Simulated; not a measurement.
CdO:
```cif
data_Cd4O4
_chemical_formula_sum 'O4 Cd4'
_space_group_name_H-M_alt 'Fm-3m'
_space_group_IT_number 225
_space_group_name_Hall '-F 4 2 3'
_cell_length_a 4.63408
_cell_length_b 4.63408
_cell_length_c 4.63408
_cell_angle_alpha 90.000
_cell_angle_beta 90.000
_cell_angle_gamma 90.000
loop_
_atom_site_label
_atom_site_type_symbol
_atom_site_symmetry_multiplicity
_atom_site_Wyckoff_symbol
_atom_site_fract_x
_atom_site_fract_y
_atom_site_fract_z
_atom_site_occupancy
O1 O 4 a 0.00000 0.00000 0.00000 1
Cd1 Cd 4 b 0.50000 0.50000 0.50000 1
```
(The calculation used a cell of 2 atoms; values per cell refer to that cell.)

Relaxed with LDA.

**Question.** Decompose the optical modes at the zone centre into irreducible representations, and say which are infrared and Raman allowed.

**Answer.** Point group m-3m: Γ_opt = T1u. Infrared: T1u. Raman: none.

**Question.** Assign frequencies (DFPT, DFT-LDA with PAW potentials).

**Answer.** T1u 268 cm⁻¹.

The cell was relaxed with LDA under the symmetry of its start; of distortions, only those at the zone centre were tested. The volume moved by 15 % from the start of the relaxation. The measured gap is 0.84 eV (lower of two indirect gaps; 0 K or low temperature; 100 K; as given in E. Menéndez-Proupin, G. Gutiérrez, E. Palmero et al., Physical Review B (2004), arXiv:cond-mat/0405700), which this level misses. As this level gives no gap, phonon frequencies hold no LO–TO term and depend on the k-mesh and smearing (Fermi–Dirac, 0.1 eV here).

Potentials: the later of the program's two PAW sets.
